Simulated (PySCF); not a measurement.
# B3LYP/6-31G(d) (spherical functions) run of HCl (hydrogen chloride)

What is the vertical ionisation energy of HCl (hydrogen chloride) at B3LYP/6-31G* (spherical functions)? Input form: a Python script.

The calculation is run with PySCF 2.14.0.

4 further runs of the same task are left out: 4 set aside as unsound or not needed. Runs told in other sessions of the task aren't counted.

**Measured values to compare with.**

NIST CCCBDB; in doubt, as an older value, an estimate or one at odds with other calculations quotes, for the gas: dipole moment 1.08 D.

The runs below are set against these values where they give the same quantity.

### Step 1. Starting point

HCl: 2 atoms, total charge 0, spin state singlet. SMILES: `Cl`. Geometry: relaxed at PBE0-D4/def2-TZVP.

Bond lengths: Cl1–H2 1.279 Å.

### Step 2. A single-point energy at B3LYP/6-31G(d) (spherical functions)

Input file input.py:

```python
from pyscf import gto, dft

system = gto.Mole()
system.atom = '''
Cl       0.546000      -0.178500       0.280800
H       -0.546000       0.178500      -0.280800
'''
system.basis = '6-31g*'
system.charge = 0
system.max_memory = 1860
system.verbose = 3
system.build()

myscf = dft.RKS(system)
myscf.xc = 'b3lyp'
myscf.grids.level = 5
myscf.conv_tol = 1e-10
myscf.kernel()
if not myscf.converged:
    myscf = myscf.newton().run(myscf.mo_coeff, myscf.mo_occ)

etot = myscf.e_tot
print(f'total energy: {etot:.8f} hartree')
```

Command:

```console
$ OMP_NUM_THREADS=1 python input.py
```

What it wrote:

```text
converged SCF energy = -460.79220518774
total energy: -460.79220519 hartree
```

Run time: 1.4 s. Hardware: 1 thread of Arm Neoverse V1, shared host; peak memory 0.17 GiB.

### Step 3. The doublet cation, same level

Input file job.py:

```python
from pyscf import gto, dft

system = gto.M(
    atom=[
    ('Cl', (0.546000, -0.178500, 0.280800)),
    ('H', (-0.546000, 0.178500, -0.280800)),
],
    max_memory=1860,
    verbose=4,
    basis='6-31g*',
    charge=1,
    spin=1,
)

mf = dft.UKS(system, xc='b3lyp')
mf.grids.level = 5
mf.conv_tol = 1e-10
mf.kernel()
if not mf.converged:
    mf = mf.newton().run(mf.mo_coeff, mf.mo_occ)

etot = mf.e_tot
print('Final energy', etot)
```

Command:

```console
$ OMP_NUM_THREADS=1 python job.py
```

What it wrote:

```text
PySCF version 2.14.0

[INPUT] num. atoms = 2
[INPUT] num. electrons = 17
[INPUT] charge = 1
[INPUT] spin (= nelec alpha-beta = 2S) = 1
[INPUT] symmetry False subgroup None
[INPUT] Mole.unit = angstrom
[INPUT] Symbol           X                Y                Z      unit          X                Y                Z       unit  Magmom
[INPUT]  1 Cl     0.546000000000  -0.178500000000   0.280800000000 AA    1.031790464013  -0.337316113235   0.530635095778 Bohr   0.0
[INPUT]  2 H     -0.546000000000   0.178500000000  -0.280800000000 AA   -1.031790464013   0.337316113235  -0.530635095778 Bohr   0.0

nuclear repulsion = 7.03477695309743
number of shells = 10
number of NR pGTOs = 55
number of NR cGTOs = 20
basis = 6-31g*
ecp = {}

******** <class 'pyscf.dft.uks.UKS'> ********
method = UKS
initial guess = minao
damping factor = 0
level_shift factor = 0
DIIS = <class 'pyscf.scf.diis.CDIIS'>
diis_start_cycle = 1
diis_space = 8
diis_damp = 0
SCF conv_tol = 1e-10
SCF conv_tol_grad = None
SCF max_cycles = 50
direct_scf = True
direct_scf_tol = 1e-13
number electrons alpha = 9  beta = 8
XC library pyscf.dft.libxc version 7.0.0
    S. Lehtola, C. Steigemann, M. J.T. Oliveira, and M. A.L. Marques.,  SoftwareX 7, 1–5 (2018)
XC functionals = b3lyp
    P. J. Stephens, F. J. Devlin, C. F. Chabalowski, and M. J. Frisch.,  J. Phys. Chem. 98, 11623 (1994)
radial grids:
    Treutler-Ahlrichs [JCP 102, 346 (1995); DOI:10.1063/1.469408] (M4) radial grids

becke partition: Becke, JCP 88, 2547 (1988); DOI:10.1063/1.454033
pruning grids: <function nwchem_prune>
grids dens level: 5
symmetrized grids: False
atomic radii adjust function: <function treutler_atomic_radii_adjust>
small_rho_cutoff = 0
Set gradient conv threshold to 1e-05
tot grids = 66592
init E= -460.753737366258
[... the frontier-level lines of each cycle are left out ...]



cycle= 1 E= -460.300422747743  delta_E= 0.453  |g|= 0.18  |ddm|= 0.976
cycle= 2 E= -460.319343263518  delta_E= -0.0189  |g|= 0.0884  |ddm|= 0.414
cycle= 3 E= -460.323899080509  delta_E= -0.00456  |g|= 0.0074  |ddm|= 0.134
cycle= 4 E= -460.323935848617  delta_E= -3.68e-05  |g|= 0.00214  |ddm|= 0.0117
cycle= 5 E= -460.323938872541  delta_E= -3.02e-06  |g|= 0.000922  |ddm|= 0.00383
cycle= 6 E= -460.323939460216  delta_E= -5.88e-07  |g|= 0.000111  |ddm|= 0.00123
cycle= 7 E= -460.323939479778  delta_E= -1.96e-08  |g|= 2.52e-05  |ddm|= 0.000264
cycle= 8 E= -460.323939480985  delta_E= -1.21e-09  |g|= 3.21e-06  |ddm|= 7.84e-05
cycle= 9 E= -460.323939481005  delta_E= -2.08e-11  |g|= 2.03e-07  |ddm|= 1.13e-05
Extra cycle  E= -460.323939481005  delta_E= 1.14e-13  |g|= 5.99e-08  |ddm|= 3.8e-07
converged SCF energy = -460.323939481005  <S^2> = 0.75241787  2S+1 = 2.0024164
Final energy -460.32393948100525
```

It took 2.1 s on 1 thread of Arm Neoverse V1, shared host; peak memory 0.18 GiB.

### Step 4. Outcome

At B3LYP/6-31G* (spherical functions):

| quantity | value |
| --- | --- |
| singlet HCl: total energy | -460.79221 Eh |
| singlet HCl: dipole moment | 1.46 D |
| singlet HCl: HOMO energy | -9.02 eV |
| singlet HCl: LUMO energy | 0.38 eV |
| singlet HCl: HOMO–LUMO gap | 9.40 eV |
| doublet cation: total energy | -460.32394 Eh |
| doublet cation: HOMO energy (highest over α and β) | -19.06 eV |
| doublet cation: LUMO energy (lowest over α and β) | -16.44 eV |
| doublet cation: ⟨S²⟩ | 0.752 |
| vertical ionisation energy (to the doublet cation) | 12.742 eV |

**Reading.** Removing an electron at fixed nuclei costs 12.74 eV (1229 kJ/mol). The negative HOMO energy of the first species, 9.02 eV, lies 3.72 eV below that difference. At B3LYP/6-31G*: Experiment gives 1.08 D for the dipole moment (NIST CCCBDB; in doubt, as an older value, an estimate or one at odds with other calculations), so the computed value is 0.38 D (35 %) too high.
